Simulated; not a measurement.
For tetradymite Bi₂Se₃, PBEsol (plane waves, PAW) gives:

| Quantity | Value |
|---|---|
| equilibrium lattice constant a | 4.130 Å |
| lattice parameter c | 28.606 Å |
| formation enthalpy | -0.379 eV/atom |

**Question.** What does r²SCAN-D4 (PAW) give for the same quantities?

**Answer.** 
- lattice constant a: 4.149 Å (increases by 0.5 %)
- lattice parameter c: 29.497 Å (grows by 3.1 %)
- formation enthalpy: -0.440 eV/atom (moves by -0.061 eV/atom)

For comparison: lattice constant a 4.143 Å (measured, temperature not stated, no zero-point or thermal correction; as tabulated in Luo et al. (2012), arXiv:1308.1523); lattice parameter c 28.636 Å (measured, temperature not stated, not corrected to a static lattice; as tabulated in Luo et al. (2012), arXiv:1308.1523); formation enthalpy -0.291 ± 0.007 eV/atom (measured, 298 K, copied from a table, unchecked, not corrected to a static lattice; as tabulated in Wang et al. (2021), doi:10.1038/s41598-021-94550-5).

Changes are worked out from the printed values.

Unless a cell is named, each level is at its own relaxed cell (PBEsol 28.17, r²SCAN-D4 29.31 Å³/atom).

Levels without +SOC leave out spin–orbit coupling, which shifts energies and cells of such heavy elements.

Caveats: the cell comes from a level without a dispersion term, which matters for the spacing of layers, chains or molecules (PBEsol). The program's density-functional and Hartree–Fock values are scalar-relativistic unless marked +SOC, with PAW data made under PBE.
